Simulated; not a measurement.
GaSb:
```xyz
2
Lattice="0.0000 3.1071 3.1071 3.1071 0.0000 3.1071 3.1071 3.1071 0.0000" Properties=species:S:1:pos:R:3 pbc="T T T"
Ga     0.0000     0.0000     0.0000
Sb     1.5536     1.5536     1.5536
```

Relaxed with PBE. Special points in fractions of this cell's reciprocal vectors: Γ (0.000, 0.000, 0.000); X (0.500, 0.000, 0.500); U (0.625, 0.250, 0.625); K (0.375, 0.375, 0.750); L (0.500, 0.500, 0.500); W (0.500, 0.250, 0.750).

Task: List the band energies nearest the Fermi level at these points for PBE in a plane-wave PAW code.

Result: In eV from the Fermi level; about four levels below and three above (degenerate sets whole), none deeper than 8.9 eV; points with the same levels are listed once.

| k | below | above |
|---|---|---|
| Γ | -0.30 -0.02 -0.02 -0.02 | 2.78 2.78 2.78 |
| X | -6.60 -2.42 -2.42 | 0.95 1.33 8.40 8.40 |
| U | -6.44 -3.39 -2.06 | 1.43 3.80 6.40 |
| L | -6.15 -1.09 -1.09 | 0.30 3.75 3.75 |
| W | -8.88 -6.49 -3.15 -2.93 | 3.50 4.30 4.30 |

Space group F-43m (zinc blende). The cell was relaxed with PBE under the symmetry of its start. The measured gap is 0.84 eV (E0, Γ; static lattice; as given in arXiv:2302.06325), which this level misses. The Fermi level of a semimetal is unsure by some 0.05 eV on such meshes. Spin–orbit coupling is left out wherever it is not named.

Potentials: the earlier of the program's two PAW sets.
